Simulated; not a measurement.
**BH3F (doublet): wB97M-V, B2PLYP, RPA-PBE over a scan of the distance B1–H4 along a hydrogen transfer, cc-pVDZ**

Aim: run BH3F (doublet) with these functionals over a scan of the distance B1–H4 along a hydrogen transfer, and hold them against the top wave-function level at the same points.

Program: an electronic-structure code, Gaussian basis. Level of theory: cc-pVDZ, all electrons in the functionals, frozen cores in the correlation of double hybrids and RPA. These are calculated values, not measurements.

The runs, in order: wB97M-V, B2PLYP, RPA-PBE, at 1.110 Å; 1.194 Å; 1.240 Å; 1.286 Å; 1.333 Å; 1.379 Å; 1.425 Å; 1.472 Å; 1.518 Å.

14 further runs of the same task are left out: 9 for a known fault of the program, 4 that didn't finish, 1 set aside as unsound or not needed.

## 1. What is computed

The geometry derives from fragments relaxed apart (PBE0/def2-TZVP) and kept rigid, so it is no stationary point. A hydrogen atom is moved between rigid fragments.

5 atoms, charge 0, spin multiplicity 2.

Atoms are counted from 1 here; the program's logs count them from 0.

Bond lengths: B1–H2 1.193 Å, B1–H3 1.193 Å, B1–H4 1.193 Å. Angles: H2–B1–H3 120.0°, H2–B1–H4 120.0°, H3–B1–H4 120.0°.

Geometry (Å):

```xyz
5

B    -1.3991    0.0000    0.0000
H    -1.9959    1.0336    0.0000
H    -1.9959   -1.0336    0.0000
H    -0.2057    0.0000    0.0000
F     1.0189    0.0000    0.0000
```

No dispersion term is added; wB97M-V holds VV10 nonlocal correlation.

The geometry shown and the zero of energy belong to the point 1.194 Å. The yardstick, UCCSDT(Q), and other wave-function levels (R restricted, U unrestricted, valence and pair active spaces) come from earlier runs.

## 2. wB97M-V, 1.110 Å

Input file in.yaml:

```yaml
crystal:
  periodic: [false, false, false]
  atoms:
    - {symbol: B, position_ang: [-1.396574, 0.000000, 0.000000]}
    - {symbol: H, position_ang: [-1.993307, 1.033571, 0.000000]}
    - {symbol: H, position_ang: [-1.993307, -1.033571, 0.000000]}
    - {symbol: H, position_ang: [-0.286574, 0.000000, 0.000000]}
    - {symbol: F, position_ang: [1.021426, 0.000000, 0.000000]}
basis:
  gaussian: {orbitals: cc-pVDZ}
magnetization: {spin_polarized: true, initial_magnetization: 1}
hamiltonian: {xc: {name: wB97M-V}}
output: {orbitals: {seedname: orbitals}}
```

The run is started by

```bash
> dft run in.yaml --threads 1 --pin off --events-out ev --progress --plain --max-ram 2393MiB
```

Output, cut to the lines that bear on the results:

```text
Functional definition: wB97M-V
  name "wB97M-V"
  cite "Mardirossian & Head-Gordon, J. Chem. Phys. 144, 214110 (2016) doi:10.1063/1.4952647"
  cite "Becke, J. Chem. Phys. 107, 8554 (1997) doi:10.1063/1.475007"
  cite "Vydrov & Van Voorhis, J. Chem. Phys. 133, 244103 (2010) doi:10.1063/1.3521275"
  # Of w^i u^j: cxij and so on, Table III.
[...]
  gx(w, u) = 1 - cx + cx01*u + cx10*w
  gss(w, u) = css00 + css04*u^4 + css10*w + css20*w^2 + css43*w^4*u^3
  gos(w, u) = cos00 + cos10*w + (cos20 + cos21*u)*w^2 + (cos60 + cos61*u)*w^6
[...]
      + integral(e_c_pw_mod_opposite_spin*gos(b97_w_opposite, b97_u_opposite)) + vv10(b, c)
386 factors; integrals over basis functions are off by at most 1.1e-3 eV
128 factors; integrals over basis functions are off by at most 1.3e-5 eV
[...]
mean field -3436.09093232 eV, -126.2740126966 hartree, gradient 3.8e-5 eV, S^2 0.753505; 0 other end points of the search recorded, 0 dependent functions left out
reference -3436.09096117 eV, -126.2740137567 hartree; 9, 8 occupied and 34, 35 virtual orbitals, 386 factors
Total energy: -3436.09096117 eV, -126.2740137567 hartree
```

Wall time 3.3 s (1 thread of Arm Neoverse V2, shared host).

From the report: ⟨S²⟩ of the determinant 0.754 (pure doublet: 0.75).

## 3. wB97M-V, 1.194 Å

Input file in.yaml:

```yaml
crystal:
  periodic: [false, false, false]
  atoms:
    - {symbol: B, position_ang: [-1.399136, 0.000000, 0.000000]}
    - {symbol: H, position_ang: [-1.995869, 1.033571, 0.000000]}
    - {symbol: H, position_ang: [-1.995869, -1.033571, 0.000000]}
    - {symbol: H, position_ang: [-0.205670, 0.000000, 0.000000]}
    - {symbol: F, position_ang: [1.018864, 0.000000, 0.000000]}
basis:
  gaussian: {orbitals: cc-pVDZ}
magnetization: {spin_polarized: true, initial_magnetization: 1}
hamiltonian: {xc: {name: wB97M-V}}
output: {orbitals: {seedname: orbitals}}
```

The command is unchanged.

Output, cut to the lines that bear on the results:

```text
Functional definition: wB97M-V
  name "wB97M-V"
  cite "Mardirossian & Head-Gordon, J. Chem. Phys. 144, 214110 (2016) doi:10.1063/1.4952647"
  cite "Becke, J. Chem. Phys. 107, 8554 (1997) doi:10.1063/1.475007"
  cite "Vydrov & Van Voorhis, J. Chem. Phys. 133, 244103 (2010) doi:10.1063/1.3521275"
  # Of w^i u^j: cxij and so on, Table III.
[...]
  gx(w, u) = 1 - cx + cx01*u + cx10*w
[...]
386 factors; integrals over basis functions are off by at most 1.2e-3 eV
128 factors; integrals over basis functions are off by at most 1.2e-5 eV
[...]
mean field -3436.36732079 eV, -126.2841697856 hartree, gradient 3.5e-5 eV, S^2 0.753865; 0 other end points of the search recorded, 0 dependent functions left out
reference -3436.36734975 eV, -126.2841708500 hartree; 9, 8 occupied and 34, 35 virtual orbitals, 386 factors
Total energy: -3436.36734975 eV, -126.2841708500 hartree
```

Wall time 3.3 s (1 thread of Arm Neoverse V2, shared host).

From the report: ⟨S²⟩ of the determinant 0.754 (pure doublet: 0.75).

## 4. wB97M-V, 1.240 Å

Input file in.yaml:

```yaml
crystal:
  periodic: [false, false, false]
  atoms:
    - {symbol: B, position_ang: [-1.400564, 0.000000, 0.000000]}
    - {symbol: H, position_ang: [-1.997298, 1.033571, 0.000000]}
    - {symbol: H, position_ang: [-1.997298, -1.033571, 0.000000]}
    - {symbol: H, position_ang: [-0.160564, 0.000000, 0.000000]}
    - {symbol: F, position_ang: [1.017436, 0.000000, 0.000000]}
basis:
  gaussian: {orbitals: cc-pVDZ}
magnetization: {spin_polarized: true, initial_magnetization: 1}
hamiltonian: {xc: {name: wB97M-V}}
output: {orbitals: {seedname: orbitals}}
```

Launched as before.

Output, cut to the lines that bear on the results:

```text
Functional definition: wB97M-V
  name "wB97M-V"
  cite "Mardirossian & Head-Gordon, J. Chem. Phys. 144, 214110 (2016) doi:10.1063/1.4952647"
  cite "Becke, J. Chem. Phys. 107, 8554 (1997) doi:10.1063/1.475007"
  cite "Vydrov & Van Voorhis, J. Chem. Phys. 133, 244103 (2010) doi:10.1063/1.3521275"
  # Of w^i u^j: cxij and so on, Table III.
[...]
  gx(w, u) = 1 - cx + cx01*u + cx10*w
[...]
386 factors; integrals over basis functions are off by at most 1.4e-3 eV
128 factors; integrals over basis functions are off by at most 1.2e-5 eV
[...]
mean field -3436.47770879 eV, -126.2882264699 hartree, gradient 3.1e-5 eV, S^2 0.753830; 0 other end points of the search recorded, 0 dependent functions left out
reference -3436.47773783 eV, -126.2882275368 hartree; 9, 8 occupied and 34, 35 virtual orbitals, 386 factors
Total energy: -3436.47773783 eV, -126.2882275368 hartree
```

It took 3.3 s on 1 thread of Arm Neoverse V2, shared host.

From the report: ⟨S²⟩ of the determinant 0.754 (pure doublet: 0.75).

From 1.194 Å: -0.110 eV.

## 5. wB97M-V, 1.286 Å

Input file in.yaml:

```yaml
crystal:
  periodic: [false, false, false]
  atoms:
    - {symbol: B, position_ang: [-1.401976, 0.000000, 0.000000]}
    - {symbol: H, position_ang: [-1.998710, 1.033571, 0.000000]}
    - {symbol: H, position_ang: [-1.998710, -1.033571, 0.000000]}
    - {symbol: H, position_ang: [-0.115976, 0.000000, 0.000000]}
    - {symbol: F, position_ang: [1.016024, 0.000000, 0.000000]}
basis:
  gaussian: {orbitals: cc-pVDZ}
magnetization: {spin_polarized: true, initial_magnetization: 1}
hamiltonian: {xc: {name: wB97M-V}}
output: {forces: true, orbitals: {seedname: orbitals}}
```

The command is unchanged.

Output:

```text
Functional definition: wB97M-V
  name "wB97M-V"
  cite "Mardirossian & Head-Gordon, J. Chem. Phys. 144, 214110 (2016) doi:10.1063/1.4952647"
  cite "Becke, J. Chem. Phys. 107, 8554 (1997) doi:10.1063/1.475007"
  cite "Vydrov & Van Voorhis, J. Chem. Phys. 133, 244103 (2010) doi:10.1063/1.3521275"
  # Of w^i u^j: cxij and so on, Table III.
  parameter omega = 0.3/bohr
  parameter cx = 0.15
  parameter cx01 = 1.007
  parameter cx10 = 0.259
  parameter css00 = 0.443
  parameter css04 = -1.437
  parameter css10 = -4.535
  parameter css20 = -3.390
  parameter css43 = 4.278
  parameter cos00 = 1.000
  parameter cos10 = 1.358
  parameter cos20 = 2.924
  parameter cos21 = -8.812
  parameter cos60 = -1.390
  parameter cos61 = 9.142
  parameter b = 6.0
  parameter c = 0.01
  gx(w, u) = 1 - cx + cx01*u + cx10*w
  gss(w, u) = css00 + css04*u^4 + css10*w + css20*w^2 + css43*w^4*u^3
  gos(w, u) = cos00 + cos10*w + (cos20 + cos21*u)*w^2 + (cos60 + cos61*u)*w^6
  exchange = spin_sum(e_x_unif_sr(omega)*gx(b97_w, b97_u_x)) + cx*exact_x_sr(omega) + exact_x_lr(omega)
  correlation = spin_sum(e_c_pw_mod_same_spin*gss(b97_w, b97_u_same))
      + integral(e_c_pw_mod_opposite_spin*gos(b97_w_opposite, b97_u_opposite)) + vv10(b, c)
386 factors; integrals over basis functions are off by at most 1.6e-3 eV
128 factors; integrals over basis functions are off by at most 1.2e-5 eV
mean field evaluation 1: about -3434.9448 eV, gradient 1.9e1 eV
mean field evaluation 2: about -3434.6647 eV, gradient 2.5e1 eV
mean field evaluation 4: about -3436.5172 eV, gradient 5.0e-1 eV
mean field evaluation 8: about -3436.5717 eV, gradient 5.3e-2 eV
mean field evaluation 16: about -3436.5718 eV, gradient 2.7e-5 eV
mean field -3436.57178972 eV, -126.2916838802 hartree, gradient 2.7e-5 eV, S^2 0.753581; 0 other end points of the search recorded, 0 dependent functions left out
the calculation of the forces begins
reference -3436.57181882 eV, -126.2916849494 hartree; 9, 8 occupied and 34, 35 virtual orbitals, 386 factors
Total energy: -3436.57181882 eV, -126.2916849494 hartree
Atom 0 at    -1.401976     0.000000     0.000000 Å, force    -2.350649    -0.000000     0.000000 eV/Å
Atom 1 at    -1.998710     1.033571     0.000000 Å, force     0.308851     0.303592    -0.000000 eV/Å
Atom 2 at    -1.998710    -1.033571     0.000000 Å, force     0.308851    -0.303592     0.000000 eV/Å
Atom 3 at    -0.115976     0.000000     0.000000 Å, force     1.932817    -0.000000    -0.000000 eV/Å
Atom 4 at     1.016024     0.000000     0.000000 Å, force    -0.199871    -0.000000     0.000000 eV/Å
Dipole moment:    -0.484004    -0.000000     0.000000 e Å
```

It took 3.7 s on 1 thread of Arm Neoverse V2, shared host.

From the report: ⟨S²⟩ of the determinant 0.754 (pure doublet: 0.75).

From 1.194 Å: -0.204 eV.

## 6. wB97M-V, 1.333 Å

Input file in.yaml:

```yaml
crystal:
  periodic: [false, false, false]
  atoms:
    - {symbol: B, position_ang: [-1.403419, 0.000000, 0.000000]}
    - {symbol: H, position_ang: [-2.000153, 1.033571, 0.000000]}
    - {symbol: H, position_ang: [-2.000153, -1.033571, 0.000000]}
    - {symbol: H, position_ang: [-0.070419, 0.000000, 0.000000]}
    - {symbol: F, position_ang: [1.014581, 0.000000, 0.000000]}
basis:
  gaussian: {orbitals: cc-pVDZ}
magnetization: {spin_polarized: true, initial_magnetization: 1}
hamiltonian: {xc: {name: wB97M-V}}
output: {forces: true, orbitals: {seedname: orbitals}}
```

The command is unchanged.

Output:

```text
Functional definition: wB97M-V
  name "wB97M-V"
  cite "Mardirossian & Head-Gordon, J. Chem. Phys. 144, 214110 (2016) doi:10.1063/1.4952647"
  cite "Becke, J. Chem. Phys. 107, 8554 (1997) doi:10.1063/1.475007"
  cite "Vydrov & Van Voorhis, J. Chem. Phys. 133, 244103 (2010) doi:10.1063/1.3521275"
  # Of w^i u^j: cxij and so on, Table III.
  parameter omega = 0.3/bohr
  parameter cx = 0.15
  parameter cx01 = 1.007
  parameter cx10 = 0.259
  parameter css00 = 0.443
  parameter css04 = -1.437
  parameter css10 = -4.535
  parameter css20 = -3.390
  parameter css43 = 4.278
  parameter cos00 = 1.000
  parameter cos10 = 1.358
  parameter cos20 = 2.924
  parameter cos21 = -8.812
  parameter cos60 = -1.390
  parameter cos61 = 9.142
  parameter b = 6.0
  parameter c = 0.01
  gx(w, u) = 1 - cx + cx01*u + cx10*w
  gss(w, u) = css00 + css04*u^4 + css10*w + css20*w^2 + css43*w^4*u^3
  gos(w, u) = cos00 + cos10*w + (cos20 + cos21*u)*w^2 + (cos60 + cos61*u)*w^6
  exchange = spin_sum(e_x_unif_sr(omega)*gx(b97_w, b97_u_x)) + cx*exact_x_sr(omega) + exact_x_lr(omega)
  correlation = spin_sum(e_c_pw_mod_same_spin*gss(b97_w, b97_u_same))
      + integral(e_c_pw_mod_opposite_spin*gos(b97_w_opposite, b97_u_opposite)) + vv10(b, c)
386 factors; integrals over basis functions are off by at most 1.7e-3 eV
128 factors; integrals over basis functions are off by at most 1.3e-5 eV
mean field evaluation 1: about -3435.0947 eV, gradient 1.9e1 eV
mean field evaluation 2: about -3434.8809 eV, gradient 2.4e1 eV
mean field evaluation 4: about -3436.6052 eV, gradient 4.1e-1 eV
mean field evaluation 8: about -3436.6577 eV, gradient 4.5e-2 eV
mean field evaluation 16: about -3436.6577 eV, gradient 2.6e-5 eV
mean field -3436.65773462 eV, -126.2948422968 hartree, gradient 2.6e-5 eV, S^2 0.753140; 0 other end points of the search recorded, 0 dependent functions left out
the calculation of the forces begins
reference -3436.65776377 eV, -126.2948433683 hartree; 9, 8 occupied and 34, 35 virtual orbitals, 386 factors
Total energy: -3436.65776377 eV, -126.2948433683 hartree
Atom 0 at    -1.403419     0.000000     0.000000 Å, force    -2.249642     0.000000    -0.000000 eV/Å
Atom 1 at    -2.000153     1.033571     0.000000 Å, force     0.323137     0.325259     0.000000 eV/Å
Atom 2 at    -2.000153    -1.033571     0.000000 Å, force     0.323137    -0.325259     0.000000 eV/Å
Atom 3 at    -0.070419     0.000000     0.000000 Å, force     1.714264    -0.000000     0.000000 eV/Å
Atom 4 at     1.014581     0.000000     0.000000 Å, force    -0.110897    -0.000000    -0.000000 eV/Å
Dipole moment:    -0.495532    -0.000000    -0.000000 e Å
```

Wall time 3.7 s (1 thread of Arm Neoverse V2, shared host).

From the report: ⟨S²⟩ of the determinant 0.753 (pure doublet: 0.75).

From 1.194 Å: -0.290 eV.

## 7. wB97M-V, 1.379 Å

Input file in.yaml:

```yaml
crystal:
  periodic: [false, false, false]
  atoms:
    - {symbol: B, position_ang: [-1.404831, 0.000000, 0.000000]}
    - {symbol: H, position_ang: [-2.001565, 1.033571, 0.000000]}
    - {symbol: H, position_ang: [-2.001565, -1.033571, 0.000000]}
    - {symbol: H, position_ang: [-0.025831, 0.000000, 0.000000]}
    - {symbol: F, position_ang: [1.013169, 0.000000, 0.000000]}
basis:
  gaussian: {orbitals: cc-pVDZ}
magnetization: {spin_polarized: true, initial_magnetization: 1}
hamiltonian: {xc: {name: wB97M-V}}
output: {forces: true, orbitals: {seedname: orbitals}}
```

Same command.

Output:

```text
Functional definition: wB97M-V
  name "wB97M-V"
  cite "Mardirossian & Head-Gordon, J. Chem. Phys. 144, 214110 (2016) doi:10.1063/1.4952647"
  cite "Becke, J. Chem. Phys. 107, 8554 (1997) doi:10.1063/1.475007"
  cite "Vydrov & Van Voorhis, J. Chem. Phys. 133, 244103 (2010) doi:10.1063/1.3521275"
  # Of w^i u^j: cxij and so on, Table III.
  parameter omega = 0.3/bohr
  parameter cx = 0.15
  parameter cx01 = 1.007
  parameter cx10 = 0.259
  parameter css00 = 0.443
  parameter css04 = -1.437
  parameter css10 = -4.535
  parameter css20 = -3.390
  parameter css43 = 4.278
  parameter cos00 = 1.000
  parameter cos10 = 1.358
  parameter cos20 = 2.924
  parameter cos21 = -8.812
  parameter cos60 = -1.390
  parameter cos61 = 9.142
  parameter b = 6.0
  parameter c = 0.01
  gx(w, u) = 1 - cx + cx01*u + cx10*w
  gss(w, u) = css00 + css04*u^4 + css10*w + css20*w^2 + css43*w^4*u^3
  gos(w, u) = cos00 + cos10*w + (cos20 + cos21*u)*w^2 + (cos60 + cos61*u)*w^6
  exchange = spin_sum(e_x_unif_sr(omega)*gx(b97_w, b97_u_x)) + cx*exact_x_sr(omega) + exact_x_lr(omega)
  correlation = spin_sum(e_c_pw_mod_same_spin*gss(b97_w, b97_u_same))
      + integral(e_c_pw_mod_opposite_spin*gos(b97_w_opposite, b97_u_opposite)) + vv10(b, c)
387 factors; integrals over basis functions are off by at most 1.7e-3 eV
128 factors; integrals over basis functions are off by at most 1.3e-5 eV
mean field evaluation 1: about -3435.2214 eV, gradient 1.9e1 eV
mean field evaluation 2: about -3435.0965 eV, gradient 2.3e1 eV
mean field evaluation 4: about -3436.6776 eV, gradient 3.4e-1 eV
mean field evaluation 8: about -3436.7290 eV, gradient 3.5e-2 eV
mean field evaluation 16: about -3436.7290 eV, gradient 2.5e-5 eV
mean field -3436.72904094 eV, -126.2974627559 hartree, gradient 2.5e-5 eV, S^2 0.752616; 0 other end points of the search recorded, 0 dependent functions left out
the calculation of the forces begins
reference -3436.72907015 eV, -126.2974638293 hartree; 9, 8 occupied and 34, 35 virtual orbitals, 387 factors
Total energy: -3436.72907015 eV, -126.2974638293 hartree
Atom 0 at    -1.404831     0.000000     0.000000 Å, force    -2.247996     0.000000     0.000000 eV/Å
Atom 1 at    -2.001565     1.033571     0.000000 Å, force     0.328853     0.343929     0.000000 eV/Å
Atom 2 at    -2.001565    -1.033571     0.000000 Å, force     0.328853    -0.343929    -0.000000 eV/Å
Atom 3 at    -0.025831     0.000000     0.000000 Å, force     1.343592    -0.000000    -0.000000 eV/Å
Atom 4 at     1.013169     0.000000     0.000000 Å, force     0.246698     0.000000    -0.000000 eV/Å
Dipole moment:    -0.496607     0.000000     0.000000 e Å
```

Wall time 3.7 s (1 thread of Arm Neoverse V2, shared host).

From the report: ⟨S²⟩ of the determinant 0.753 (pure doublet: 0.75).

From 1.194 Å: -0.362 eV.

## 8. wB97M-V, 1.425 Å

Input file in.yaml:

```yaml
crystal:
  periodic: [false, false, false]
  atoms:
    - {symbol: B, position_ang: [-1.406244, 0.000000, 0.000000]}
    - {symbol: H, position_ang: [-2.002977, 1.033571, 0.000000]}
    - {symbol: H, position_ang: [-2.002977, -1.033571, 0.000000]}
    - {symbol: H, position_ang: [0.018756, 0.000000, 0.000000]}
    - {symbol: F, position_ang: [1.011756, 0.000000, 0.000000]}
basis:
  gaussian: {orbitals: cc-pVDZ}
magnetization: {spin_polarized: true, initial_magnetization: 1}
hamiltonian: {xc: {name: wB97M-V}}
output: {forces: true, orbitals: {seedname: orbitals}}
```

Launched as before.

Output:

```text
Functional definition: wB97M-V
  name "wB97M-V"
  cite "Mardirossian & Head-Gordon, J. Chem. Phys. 144, 214110 (2016) doi:10.1063/1.4952647"
  cite "Becke, J. Chem. Phys. 107, 8554 (1997) doi:10.1063/1.475007"
  cite "Vydrov & Van Voorhis, J. Chem. Phys. 133, 244103 (2010) doi:10.1063/1.3521275"
  # Of w^i u^j: cxij and so on, Table III.
  parameter omega = 0.3/bohr
  parameter cx = 0.15
  parameter cx01 = 1.007
  parameter cx10 = 0.259
  parameter css00 = 0.443
  parameter css04 = -1.437
  parameter css10 = -4.535
  parameter css20 = -3.390
  parameter css43 = 4.278
  parameter cos00 = 1.000
  parameter cos10 = 1.358
  parameter cos20 = 2.924
  parameter cos21 = -8.812
  parameter cos60 = -1.390
  parameter cos61 = 9.142
  parameter b = 6.0
  parameter c = 0.01
  gx(w, u) = 1 - cx + cx01*u + cx10*w
  gss(w, u) = css00 + css04*u^4 + css10*w + css20*w^2 + css43*w^4*u^3
  gos(w, u) = cos00 + cos10*w + (cos20 + cos21*u)*w^2 + (cos60 + cos61*u)*w^6
  exchange = spin_sum(e_x_unif_sr(omega)*gx(b97_w, b97_u_x)) + cx*exact_x_sr(omega) + exact_x_lr(omega)
  correlation = spin_sum(e_c_pw_mod_same_spin*gss(b97_w, b97_u_same))
      + integral(e_c_pw_mod_opposite_spin*gos(b97_w_opposite, b97_u_opposite)) + vv10(b, c)
388 factors; integrals over basis functions are off by at most 1.4e-3 eV
128 factors; integrals over basis functions are off by at most 1.4e-5 eV
mean field evaluation 1: about -3435.3140 eV, gradient 1.9e1 eV
mean field evaluation 2: about -3435.2900 eV, gradient 2.2e1 eV
mean field evaluation 4: about -3436.7247 eV, gradient 2.9e-1 eV
mean field evaluation 8: about -3436.7759 eV, gradient 3.0e-2 eV
mean field evaluation 16: about -3436.7759 eV, gradient 2.2e-5 eV
mean field -3436.77587568 eV, -126.2991839011 hartree, gradient 2.2e-5 eV, S^2 0.752104; 0 other end points of the search recorded, 0 dependent functions left out
the calculation of the forces begins
reference -3436.77590495 eV, -126.2991849765 hartree; 9, 8 occupied and 34, 35 virtual orbitals, 388 factors
Total energy: -3436.77590495 eV, -126.2991849765 hartree
Atom 0 at    -1.406244     0.000000     0.000000 Å, force    -2.287935     0.000000     0.000000 eV/Å
Atom 1 at    -2.002977     1.033571     0.000000 Å, force     0.327514     0.359509    -0.000000 eV/Å
Atom 2 at    -2.002977    -1.033571     0.000000 Å, force     0.327514    -0.359509    -0.000000 eV/Å
Atom 3 at     0.018756     0.000000     0.000000 Å, force     0.615731    -0.000000    -0.000000 eV/Å
Atom 4 at     1.011756     0.000000     0.000000 Å, force     1.017177     0.000000     0.000000 eV/Å
Dipole moment:    -0.488749     0.000000    -0.000000 e Å
```

It took 3.5 s on 1 thread of Arm Neoverse V2, shared host.

From the report: ⟨S²⟩ of the determinant 0.752 (pure doublet: 0.75).

From 1.194 Å: -0.409 eV.

(Part 1 of 3 ends here.)
